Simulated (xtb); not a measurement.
xtb input (GFN2-xTB):

```bash
xtb mol.xyz --gfn 2 --sp --chrg 1 --uhf 1
```
mol.xyz:
```
2

O     -0.00000000    -0.00000000    -0.55280743
O      0.00000000     0.00000000     0.55280743
```

Output:

```
-----------------------------------------------------------
     |                   =====================                   |
     |                           x T B                           |
     |                   =====================                   |
     |                         S. Grimme                         |
     |          Mulliken Center for Theoretical Chemistry        |
     |                    University of Bonn                     |
      -----------------------------------------------------------

   xtb is free software: you can redistribute it and/or modify it under
   the terms of the GNU Lesser General Public License as published by
   the Free Software Foundation, either version 3 of the License, or
   (at your option) any later version.

   xtb is distributed in the hope that it will be useful,
   but WITHOUT ANY WARRANTY; without even the implied warranty of
   MERCHANTABILITY or FITNESS FOR A PARTICULAR PURPOSE.  See the
   GNU Lesser General Public License for more details.

   Cite this work as:
   * C. Bannwarth, E. Caldeweyher, S. Ehlert, A. Hansen, P. Pracht,
     J. Seibert, S. Spicher, S. Grimme, WIREs Comput. Mol. Sci., 2020, 11,
     e01493. DOI: 10.1002/wcms.1493

   for GFN2-xTB:
   * C. Bannwarth, S. Ehlert and S. Grimme., J. Chem. Theory Comput., 2019,
     15, 1652-1671. DOI: 10.1021/acs.jctc.8b01176
   for GFN1-xTB:
   * S. Grimme, C. Bannwarth, P. Shushkov, J. Chem. Theory Comput., 2017,
     13, 1989-2009. DOI: 10.1021/acs.jctc.7b00118
   for GFN0-xTB:
   * P. Pracht, E. Caldeweyher, S. Ehlert, S. Grimme, ChemRxiv, 2019, preprint.
     DOI: 10.26434/chemrxiv.8326202.v1
   for GFN-FF:
   * S. Spicher and S. Grimme, Angew. Chem. Int. Ed., 2020, 59, 15665-15673.
     DOI: 10.1002/anie.202004239

   for ALPB and GBSA implicit solvation:
   * S. Ehlert, M. Stahn, S. Spicher, S. Grimme, J. Chem. Theory Comput.,
     2021, 17, 4250-4261. DOI: 10.1021/acs.jctc.1c00471

   for ddCOSMO and CPCM-X implicit solvation:
   * M. Stahn, S. Ehlert, S. Grimme, J. Phys. Chem. A,
     2023, XX, XXXX-XXXX. DOI: 10.1021/acs.jpca.3c04382

   for DFT-D4:
   * E. Caldeweyher, C. Bannwarth and S. Grimme, J. Chem. Phys., 2017,
     147, 034112. DOI: 10.1063/1.4993215
   * E. Caldeweyher, S. Ehlert, A. Hansen, H. Neugebauer, S. Spicher,
     C. Bannwarth and S. Grimme, J. Chem. Phys., 2019, 150, 154122.
     DOI: 10.1063/1.5090222
   * E. Caldeweyher, J.-M. Mewes, S. Ehlert and S. Grimme, Phys. Chem. Chem. Phys.
     2020, 22, 8499-8512. DOI: 10.1039/D0CP00502A

   for sTDA-xTB:
   * S. Grimme and C. Bannwarth, J. Chem. Phys., 2016, 145, 054103.
     DOI: 10.1063/1.4959605

   in the mass-spec context:
   * V. Asgeirsson, C. Bauer and S. Grimme, Chem. Sci., 2017, 8, 4879.
     DOI: 10.1039/c7sc00601b
   * J. Koopman and S. Grimme, ACS Omega 2019, 4, 12, 15120-15133.
     DOI: 10.1021/acsomega.9b02011

   for metadynamics refer to:
   * S. Grimme, J. Chem. Theory Comput., 2019, 155, 2847-2862
     DOI: 10.1021/acs.jctc.9b00143

   for SPH calculations refer to:
   * S. Spicher and S. Grimme, J. Chem. Theory Comput., 2021, 17, 1701-1714
     DOI: 10.1021/acs.jctc.0c01306

   for ONIOM refer to:
   * C. Plett, A. Katbashev, S. Ehlert, S. Grimme, M. Bursch,
     Phys. Chem. Chem. Phys., 2023, 25, 17860-17868. DOI: 10.1039/D3CP02178E

   for DIPRO refer to:
   * J. Kohn, N. Gildemeister, S. Grimme, D. Fazzi, A. Hansen,
     J. Chem. Phys., 2023, just accepted.

   for PTB refer to:
   * S. Grimme, M. Mueller, A. Hansen, J. Chem. Phys., 2023, 158, 124111.
     DOI: 10.1063/5.0137838

   with help from (in alphabetical order)
   P. Atkinson, C. Bannwarth, F. Bohle, G. Brandenburg, E. Caldeweyher
   M. Checinski, S. Dohm, S. Ehlert, S. Ehrlich, I. Gerasimov, C. Hölzer
   A. Katbashev, J. Kohn, J. Koopman, C. Lavigne, S. Lehtola, F. März, M. Müller,
   F. Musil, H. Neugebauer, J. Pisarek, C. Plett, P. Pracht, F. Pultar,
   J. Seibert, P. Shushkov, S. Spicher, M. Stahn, M. Steiner, T. Strunk,
   J. Stückrath, T. Rose, and J. Unsleber

   ID    Z sym.   atoms
    1    8 O      1, 2

           -------------------------------------------------
          |                Calculation Setup                |
           -------------------------------------------------

           -------------------------------------------------
          |                 G F N 2 - x T B                 |
           -------------------------------------------------

        Reference                      10.1021/acs.jctc.8b01176
      * Hamiltonian:
        H0-scaling (s, p, d)           1.850000    2.230000    2.230000
        zeta-weighting                 0.500000
      * Dispersion:
        s8                             2.700000
        a1                             0.520000
        a2                             5.000000
        s9                             5.000000
      * Repulsion:
        kExp                           1.500000    1.000000
        rExp                           1.000000
      * Coulomb:
        alpha                          2.000000
        third order                    shell-resolved
        anisotropic                    true
        a3                             3.000000
        a5                             4.000000
        cn-shift                       1.200000
        cn-exp                         4.000000
        max-rad                        5.000000

          ...................................................
          :                      SETUP                      :
          :.................................................:
          :  # basis functions                   8          :
          :  # atomic orbitals                   8          :
          :  # shells                            4          :
          :  # electrons                        11          :
          :  max. iterations                   250          :
          :  Hamiltonian                  GFN2-xTB          :
          :  restarted?                      false          :
          :  GBSA solvation                  false          :
          :  PC potential                    false          :
          :  electronic temp.          300.0000000     K    :
          :  accuracy                    1.0000000          :
          :  -> integral cutoff          0.2500000E+02      :
          :  -> integral neglect         0.1000000E-07      :
          :  -> SCF convergence          0.1000000E-05 Eh   :
          :  -> wf. convergence          0.1000000E-03 e    :
          :  Broyden damping             0.4000000          :
          :  net charge                          1          :
          :  unpaired electrons                  1          :
          ...................................................

 iter      E             dE          RMSdq      gap      omega  full diag
   1     -7.3077347 -0.730773E+01  0.475E+00    0.00       0.0  T
   2     -7.3077823 -0.476245E-04  0.291E+00    0.00       1.0  T
   3     -7.3078126 -0.303443E-04  0.450E-02    0.00       1.6  T
   4     -7.3078126 -0.222941E-08  0.159E-02    0.00       4.4  T
   5     -7.3078126 -0.118012E-09  0.548E-06    0.00   12905.3  T
   6     -7.3078126  0.532907E-14  0.373E-07    0.00  100000.0  T

   *** convergence criteria satisfied after 6 iterations ***

         #    Occupation            Energy/Eh            Energy/eV
      -------------------------------------------------------------
         1        2.0000           -1.2773748             -34.7591
         2        2.0000           -1.1311475             -30.7801
         3        2.0000           -1.1065011             -30.1094
         4        2.0000           -1.1065011             -30.1094
         5        2.0000           -1.0181656             -27.7057
         6        0.5000           -0.7997529             -21.7624 (HOMO)
         7        0.5000           -0.7997529             -21.7624 (LUMO)
         8                          0.0523280               1.4239
      -------------------------------------------------------------
                  HL-Gap            0.0000000 Eh            0.0000 eV
             Fermi-level           -0.8543561 Eh          -23.2482 eV

 SCC (total)                   0 d,  0 h,  0 min,  0.001 sec
 SCC setup                      ...        0 min,  0.000 sec (  6.681%)
 Dispersion                     ...        0 min,  0.000 sec (  1.622%)
 classical contributions        ...        0 min,  0.000 sec (  1.553%)
 integral evaluation            ...        0 min,  0.000 sec ( 10.041%)
 iterations                     ...        0 min,  0.001 sec ( 60.332%)
 molecular gradient             ...        0 min,  0.000 sec ( 11.513%)
 printout                       ...        0 min,  0.000 sec (  7.610%)

         :::::::::::::::::::::::::::::::::::::::::::::::::::::
         ::                     SUMMARY                     ::
         :::::::::::::::::::::::::::::::::::::::::::::::::::::
         :: total energy              -7.284689154921 Eh    ::
         :: gradient norm              0.020175799289 Eh/a0 ::
         :: HOMO-LUMO gap              0.000000000000 eV    ::
         ::.................................................::
         :: SCC energy                -7.307812640008 Eh    ::
         :: -> isotropic ES            0.203267392580 Eh    ::
         :: -> anisotropic ES          0.004320630814 Eh    ::
         :: -> anisotropic XC         -0.005607365222 Eh    ::
         :: -> dispersion             -0.000126591661 Eh    ::
         :: repulsion energy           0.023123485087 Eh    ::
         :: add. restraining           0.000000000000 Eh    ::
         :: total charge               1.000000000000 e     ::
         :::::::::::::::::::::::::::::::::::::::::::::::::::::

           -------------------------------------------------
          |                Property Printout                |
           -------------------------------------------------

    * Orbital Energies and Occupations

         #    Occupation            Energy/Eh            Energy/eV
      -------------------------------------------------------------
         1        2.0000           -1.2773748             -34.7591
         2        2.0000           -1.1311475             -30.7801
         3        2.0000           -1.1065011             -30.1094
         4        2.0000           -1.1065011             -30.1094
         5        2.0000           -1.0181656             -27.7057
         6        0.5000           -0.7997529             -21.7624 (HOMO)
         7        0.5000           -0.7997529             -21.7624 (LUMO)
         8                          0.0523280               1.4239
      -------------------------------------------------------------
                  HL-Gap            0.0000000 Eh            0.0000 eV
             Fermi-level           -0.8543561 Eh          -23.2482 eV

     #   Z          covCN         q      C6AA      α(0)
     1   8 O        0.981     0.500     9.807     4.201
     2   8 O        0.981     0.500     9.807     4.201

 Mol. C6AA /au·bohr⁶  :         39.229382
 Mol. C8AA /au·bohr⁸  :        791.670307
 Mol. α(0) /au        :          8.401523

Wiberg/Mayer (AO) data.
largest (>0.10) Wiberg bond orders for each atom

 ---------------------------------------------------------------------------
     #   Z sym  total        # sym  WBO       # sym  WBO       # sym  WBO
 ---------------------------------------------------------------------------
     1   8 O    2.250 --     2 O    2.250
     2   8 O    2.250 --     1 O    2.250
 ---------------------------------------------------------------------------

Topologies differ in total number of bonds
Writing topology from bond orders to xtbtopo.mol

molecular dipole:
                 x           y           z       tot (Debye)
 q only:        0.000       0.000      -0.000
   full:       -0.000      -0.000      -0.000       0.000
molecular quadrupole (traceless):
Note: The following floating-point exceptions are signalling: IEEE_DENORMAL
normal termination of xtb
                xx          xy          yy          xz          yz          zz
 q only:       -0.546       0.000      -0.546       0.000       0.000       1.091
  q+dip:       -0.094       0.000      -0.094       0.000       0.000       0.188
   full:        0.232      -0.000       0.232       0.000       0.000      -0.464

           -------------------------------------------------
          | TOTAL ENERGY               -7.284689154921 Eh   |
          | GRADIENT NORM               0.020175799289 Eh/α |
          | HOMO-LUMO GAP               0.000000000000 eV   |
           -------------------------------------------------

------------------------------------------------------------------------
------------------------------------------------------------------------
 total:
 SCF:
```
